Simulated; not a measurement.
**Al2H2 (triplet): correlated methods under varied settings at distance Al1–Al2 = 3.701 Å**

What do other methods and options give for Al2H2 (triplet) at this geometry, and how long do they take?

The runs use an electronic-structure code, Gaussian basis; the settings change from run to run.

20 further runs of the same task are left out: 16 that didn't finish, 4 set aside as unsound or not needed.

## Step 1: What is computed

The geometry derives from a PBE0/def2-TZVP stationary point (not a proven minimum). One bond is set to the value named and the two fragments are kept rigid.

4 atoms, charge 0, spin multiplicity 3.

Atoms are counted from 1 here; the program's logs count them from 0.

Bond lengths: Al1–H3 1.575 Å, Al2–H4 1.575 Å.

As a file:

```
atom   x (Å)   y (Å)    z (Å)
 Al1  0.0000  0.0000  -1.8505
 Al2  0.0000  0.0000   1.8505
  H3  0.0000  0.0000  -3.4250
  H4  0.0000  0.0000   3.4250
```

## Step 2: BCCD(T) on ROHF/6-31G

in.yaml reads:

```yaml
crystal:
  periodic: [false, false, false]
  atoms:
    - {symbol: Al, position_ang: [0.000000, 0.000000, -1.850500]}
    - {symbol: Al, position_ang: [0.000000, 0.000000, 1.850500]}
    - {symbol: H, position_ang: [0.000000, 0.000000, -3.425043]}
    - {symbol: H, position_ang: [0.000000, 0.000000, 3.425043]}
basis:
  gaussian: {orbitals: 6-31G}
magnetization: {spin_polarized: false, initial_magnetization: 2}
correlation: {method: bccd_t, electrons: outside_noble_gas}
accuracy: high
```

Launch:

```sh
dft run in.yaml --threads 1 --pin off --events-out ev --progress --plain --max-ram 2393MiB
```

Standard output, cut to the lines that bear on the results:

```text
Functional definition: HF
  name "HF"
  cite "Fock, Z. Phys. 61, 126 (1930) doi:10.1007/BF01340294"
  parent pbe
[...]
613 factors; integrals over basis functions are off by at most 3.8e-9 eV
[...]
mean field -13192.29946285 eV, -484.8080631978 hartree, gradient 7.9e-9 eV, S^2 2.000000; 16 other end points of the search recorded, 0 dependent functions left out
[...]
determinant -13192.29946285 eV, -484.8080631978 hartree, with singles and doubles -13194.40534732 eV, -484.8854530249 hartree
determinant -13191.72060706 eV, -484.7867906401 hartree, with singles and doubles -13194.41995933 eV, -484.8859900064 hartree
determinant -13190.81765100 eV, -484.7536076170 hartree, with singles and doubles -13193.77113448 eV, -484.8621461330 hartree
determinant -13190.06867072 eV, -484.7260830992 hartree, with singles and doubles -13193.06345219 eV, -484.8361392883 hartree
determinant -13189.85675256 eV, -484.7182952507 hartree, with singles and doubles -13192.80868971 eV, -484.8267769400 hartree
determinant -13189.61176249 eV, -484.7092920317 hartree, with singles and doubles -13192.96095374 eV, -484.8323725398 hartree
determinant -13189.44448634 eV, -484.7031447465 hartree, with singles and doubles -13192.94431658 eV, -484.8317611354 hartree
determinant -13189.39027439 eV, -484.7011524940 hartree, with singles and doubles -13193.49756068 eV, -484.8520924811 hartree
determinant -13192.29946285 eV, -484.8080631978 hartree, with singles and doubles -13194.43583873 eV, -484.8865735633 hartree
determinant -13191.72060706 eV, -484.7867906401 hartree, with singles and doubles -13194.41239605 eV, -484.8857120608 hartree
10 core orbitals not correlated: weight in the atoms' cores, before any rotation towards them, 1.000 or more for the frozen orbitals, at most 0.000 for the correlated occupied ones
reference -13191.72060706 eV, -484.7867906401 hartree; 5, 3 occupied and 15, 17 virtual orbitals, 613 factors
second order -1.70475615 eV of doubles, -0.04671609 eV of singles
cycle   1  -2.69470417 eV  change   -2.9e-3 eV  update   4.9e-3
[...]
cycle  21  -2.68820220 eV  change  -1.2e-10 eV  update  3.9e-10
perturbative correction -0.12369356 eV, -0.0045456543 hartree
WARN: these amplitudes may be one of several solutions (largest doubles amplitude 0.32, level shift 1.62 eV)
Total energy: -13194.53250282 eV, -484.8901259032 hartree
```

It took 6 s on 1 thread of Arm Neoverse N1, shared host.

From the report: correlation -2.8119 eV; largest double amplitude 0.32. The report flags that the cluster equations may have other roots.

## Step 3: BCCD on UHF/6-31G

in.yaml, as its differences from that of step 2:

```diff
@@ -9,4 +9,4 @@
   gaussian: {orbitals: 6-31G}
-magnetization: {spin_polarized: false, initial_magnetization: 2}
-correlation: {method: bccd_t, electrons: outside_noble_gas}
-accuracy: high
+magnetization: {spin_polarized: true, initial_magnetization: 2}
+correlation: {method: bccd, electrons: all}
+output: {forces: true}
```

Launched as before.

Standard output, cut to the lines that bear on the results:

```text
Functional definition: HF
  name "HF"
  cite "Fock, Z. Phys. 61, 126 (1930) doi:10.1007/BF01340294"
  parent pbe
[...]
340 factors; integrals over basis functions are off by at most 1.4e-4 eV
[...]
mean field -13192.33712625 eV, -484.8094473026 hartree, gradient 6.4e-10 eV, S^2 2.009119; 23 other end points of the search recorded, 0 dependent functions left out
determinant -13192.33712625 eV, -484.8094473026 hartree, with singles and doubles -13194.57888310 eV, -484.8918303472 hartree
determinant -13191.82312465 eV, -484.7905580921 hartree, with singles and doubles -13194.59060794 eV, -484.8922612272 hartree
determinant -13190.94671575 eV, -484.7583506589 hartree, with singles and doubles -13193.92353819 eV, -484.8677468658 hartree
determinant -13190.77154966 eV, -484.7519134238 hartree, with singles and doubles -13193.09542501 eV, -484.8373142679 hartree
[...]
determinant -13191.82312465 eV, -484.7905580921 hartree, with singles and doubles -13194.58066656 eV, -484.8918958881 hartree
reference -13192.33712625 eV, -484.8094473026 hartree; 15, 13 occupied and 15, 17 virtual orbitals, 340 factors
second order -1.48447934 eV of doubles, -0.00000000 eV of singles
cycle   1  -2.29083322 eV  change   -2.4e-2 eV  update   3.1e-2
[...]
cycle  10  -2.25703219 eV  change   -2.3e-9 eV  update   2.5e-9
[...]
WARN: the results are in doubt because the forces break the atoms' symmetry
Total energy: -13194.59415844 eV, -484.8923917056 hartree
Atom 0 at     0.000000     0.000000    -1.850500 Å, force    -0.000000     0.000000     1.337444 eV/Å
Atom 1 at     0.000000     0.000000     1.850500 Å, force     0.000000    -0.000000    -1.820327 eV/Å
Atom 2 at     0.000000     0.000000    -3.425043 Å, force     0.000000    -0.000000    -1.060580 eV/Å
Atom 3 at     0.000000     0.000000     3.425043 Å, force    -0.000000     0.000000     1.543463 eV/Å
Dipole moment:    -0.000000     0.000000     0.381359 e Å
In doubt: the forces break the atoms' symmetry
```

It took 30 s on 1 thread of Arm Neoverse N1, shared host.

From the report: ⟨S²⟩ of the determinant 2.009 (pure triplet: 2.00); correlation -2.2570 eV; largest double amplitude 0.26. The program marks this result as in doubt; its last lines say why.

## Step 4: CCSDT(Q)/B on UHF/6-31G*

in.yaml, as its differences from that of step 3:

```diff
@@ -8,5 +8,6 @@
 basis:
-  gaussian: {orbitals: 6-31G}
+  gaussian: {orbitals: "6-31G*"}
 magnetization: {spin_polarized: true, initial_magnetization: 2}
-correlation: {method: bccd, electrons: all}
+hamiltonian: {pseudopotentials: {relativity: scalar}}
+correlation: {method: ccsdt_q_b, electrons: valence}
 output: {forces: true}
```

Launched as before.

Standard output, cut to the lines that bear on the results:

```text
Functional definition: HF
  name "HF"
  cite "Fock, Z. Phys. 61, 126 (1930) doi:10.1007/BF01340294"
  parent pbe
[...]
695 factors; integrals over basis functions are off by at most 1.3e-7 eV
[...]
mean field -13214.53582712 eV, -485.6252345125 hartree, gradient 2.1e-7 eV, S^2 2.071114; 23 other end points of the search recorded, 0 dependent functions left out
determinant -13214.53582712 eV, -485.6252345125 hartree, with singles and doubles -13217.33491917 eV, -485.7280992480 hartree
determinant -13214.00546068 eV, -485.6057439053 hartree, with singles and doubles -13217.28310143 eV, -485.7261949812 hartree
determinant -13213.09049644 eV, -485.5721195899 hartree, with singles and doubles -13216.60665906 eV, -485.7013361826 hartree
determinant -13212.84659586 eV, -485.5631564089 hartree, with singles and doubles -13215.62534343 eV, -485.6652734985 hartree
[...]
reference -13214.53381005 eV, -485.6251603865 hartree; 5, 3 occupied and 27, 29 virtual orbitals, 695 factors
second order -1.93850051 eV of doubles, -0.00000000 eV of singles
cycle   1  -2.45747602 eV  change   -5.2e-1 eV  update   8.3e-2
[...]
cycle  28  -3.01489408 eV  change   -2.1e-7 eV  update   8.1e-8
perturbative correction -0.01908821 eV, -0.0007014789 hartree
WARN: these amplitudes may be one of several solutions (largest doubles amplitude 0.52, level shift 0.00 eV)
[...]
WARN: the results are in doubt because the forces break the atoms' symmetry
Total energy: -13217.56779234 eV, -485.7366571793 hartree
Relativity: scalar
Atom 0 at     0.000000     0.000000    -1.850500 Å, force    -0.000000     0.000000     1.351851 eV/Å
Atom 1 at     0.000000     0.000000     1.850500 Å, force     0.000000     0.000000    -1.369656 eV/Å
Atom 2 at     0.000000     0.000000    -3.425043 Å, force     0.000000    -0.000000    -0.896863 eV/Å
Atom 3 at     0.000000     0.000000     3.425043 Å, force     0.000000    -0.000000     0.914668 eV/Å
Dipole moment:     0.000000    -0.000000     0.013170 e Å
In doubt: the forces break the atoms' symmetry
```

Wall time 2.2 min (1 thread of Arm Neoverse N1, shared host); peak memory 0.69 GiB.

From the report: ⟨S²⟩ of the determinant 2.011 (pure triplet: 2.00); correlation -3.0340 eV; T1 0.108; largest double amplitude 0.52. The program marks this result as in doubt; its last lines say why.

## Step 5: CCSDT(Q) on ROHF/def2-SVP

in.yaml reads:

```yaml
crystal:
  periodic: [false, false, false]
  atoms:
    - {symbol: Al, position_ang: [0.000000, 0.000000, -1.850500]}
    - {symbol: Al, position_ang: [0.000000, 0.000000, 1.850500]}
    - {symbol: H, position_ang: [0.000000, 0.000000, -3.425043]}
    - {symbol: H, position_ang: [0.000000, 0.000000, 3.425043]}
basis:
  gaussian: {orbitals: def2-SVP}
magnetization: {spin_polarized: false, initial_magnetization: 2}
hamiltonian: {pseudopotentials: {relativity: none}}
correlation: {method: ccsdt_q, electrons: outside_noble_gas}
scf: {lower_state_search: off}
output: {forces: true}
```

The command is unchanged.

Standard output, cut to the lines that bear on the results:

```text
Functional definition: HF
  name "HF"
  cite "Fock, Z. Phys. 61, 126 (1930) doi:10.1007/BF01340294"
  parent pbe
[...]
703 factors; integrals over basis functions are off by at most 1.4e-7 eV
[...]
mean field -13189.39181804 eV, -484.7012092222 hartree, gradient 1.7e-6 eV, S^2 2.000000; 1 other end points of the search recorded, 0 dependent functions left out
10 core orbitals not correlated: weight in the atoms' cores, before any rotation towards them, 1.000 or more for the frozen orbitals, at most 0.000 for the correlated occupied ones
reference -13189.39181804 eV, -484.7012092222 hartree; 5, 3 occupied and 31, 33 virtual orbitals, 703 factors
second order -2.36940084 eV of doubles, -0.02806252 eV of singles
cycle   1  -2.97810491 eV  change   -5.8e-1 eV  update   8.2e-2
[...]
cycle  29  -3.54001630 eV  change   -3.3e-7 eV  update   1.3e-7
perturbative correction -0.01972266 eV, -0.0007247942 hartree
WARN: these amplitudes may be one of several solutions (largest doubles amplitude 0.53, level shift 0.00 eV)
[...]
WARN: the results are in doubt because the forces break the atoms' symmetry
Total energy: -13192.95155700 eV, -484.8320272160 hartree
Atom 0 at     0.000000     0.000000    -1.850500 Å, force     0.000000     0.000000     1.048628 eV/Å
Atom 1 at     0.000000     0.000000     1.850500 Å, force    -0.000000    -0.000000    -1.071891 eV/Å
Atom 2 at     0.000000     0.000000    -3.425043 Å, force    -0.000000    -0.000000    -0.610998 eV/Å
Atom 3 at     0.000000     0.000000     3.425043 Å, force     0.000000     0.000000     0.634261 eV/Å
Dipole moment:     0.000000    -0.000000     0.018513 e Å
In doubt: the forces break the atoms' symmetry
Checks for a lower state left out: starts, cluster_reference, orbital_swaps, neighbouring_geometries, increment
```

Wall time 3.2 min (1 thread of Arm Neoverse N1, shared host); peak memory 1 GiB.

From the report: correlation -3.5597 eV; T1 0.111; largest double amplitude 0.53. The program marks this result as in doubt; its last lines say why.

## Step 6: All runs side by side

Where basis and cores are those of an earlier FCI/6-31G run (-13194.6016 eV), and the state is the same kind, the miss against it is given. † marks a result that the program doubts.

```
                                      level         correlated  functions  energy (eV)  from FCI (meV)     time
                    BCCD(T) on ROHF/6-31G †  outside noble gas         30  -13194.5325            69.1      6 s
                        BCCD on UHF/6-31G †                all         30  -13194.5942                     30 s
CCSDT(Q)/B on UHF/6-31G* (relativity set) †            valence         42  -13217.5678                  2.2 min
                CCSDT(Q) on ROHF/def2-SVP †  outside noble gas         46  -13192.9516                  3.2 min
```

## Step 7: Results

| quantity | value |
| --- | --- |
| runs | 4 |
| quickest | BCCD(T) on ROHF/6-31G †, 6 s |
| slowest | CCSDT(Q) on ROHF/def2-SVP †, 3.2 min |

**Reading.** Total energies in different bases, with other cores or another treatment of relativity can't be set against each other. CCSDT(Q) on ROHF/def2-SVP † took 32 times as long as BCCD(T) on ROHF/6-31G †; the jobs differ in more than the method.
